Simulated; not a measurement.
System: cubic perovskite SrTiO3 (cubic form, which distorts at low temperature). Method: r²SCAN (PAW).

Run with plane-wave cutoff 600 eV, 6×6×6 k mesh, no spin polarisation, scalar-relativistic PAW data made under PBE.

Computed at the level's own relaxed cell.

Elastic tensor (GPa, Voigt notation, ions relaxed):

```
  351.9   107.7   107.7     0.0     0.0     0.0
  107.7   351.9   107.7     0.0     0.0     0.0
  107.7   107.7   351.9     0.0     0.0     0.0
    0.0     0.0     0.0   122.1     0.0     0.0
    0.0     0.0     0.0     0.0   122.1     0.0
    0.0     0.0     0.0     0.0     0.0   122.1
```

Worked from these constants: the tetragonal shear constant is C′ = (C11 − C12)/2 = 122.1 GPa against C44 = 122.1 GPa, so the two shears are equally stiff to within rounding. The Zener ratio C44/C′ is 1.00 (1 for an isotropic solid), and the Cauchy pressure C12 − C44 is -14.4 GPa. With C11 + 2C12 = 567.3 GPa all three Born conditions hold; they don't test modes at the zone boundary.

Measured, for comparison: elastic constant C11 318 GPa, elastic constant C12 103 GPa, elastic constant C44 124 GPa (273 K, not corrected to a static lattice; as tabulated in Frostenson et al. (2021), arXiv:2109.07393). Computed less measured: elastic constant C11 +11 %, elastic constant C12 about +5 %, elastic constant C44 less than 2 % below. A static lattice is as a rule a little smaller and stiffer than an uncorrected measurement, which can account for part of this in the elastic constant C12.

Note: the relaxation could not lower the start's symmetry, so the cell can be a saddle point above a distorted one.
